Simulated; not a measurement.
According to PBE (plane waves, PAW), TiSe₂ in the CdI2 type structure (P-3m1) relaxes to a = 3.542 Å, c = 6.714 Å. Se has 3 nearest neighbours from 2.56 Å (trigonal pyramidal); Ti has 6 nearest neighbours from 2.56 Å (octahedral). Its formation energy from the elements is -1.12 eV/atom, with no fitted shifts.

Electronic character: metallic (no gap).

Measured, for comparison: a (Å) 3.536 [temperature not stated; as given in Torbjörn Björkman, The Journal of Chemical Physics (2014), arXiv:1406.2436] against 3.542; c (Å) 5.996 [temperature not stated; as given in Torbjörn Björkman, The Journal of Chemical Physics (2014), arXiv:1406.2436] against 6.714. The calculation is for a static lattice.

Symmetry was held in the PBE relaxation. No spin polarisation was allowed. A crystal of weakly bound layers computed without a dispersion correction: the cell and the soft elastic constants depend strongly on that. The references are the lowest solids computed at this level, not always the standard phases. Scalar-relativistic: spin–orbit coupling is off unless named, which matters more the heavier the elements.

Potentials: the later of the program's two PAW sets.
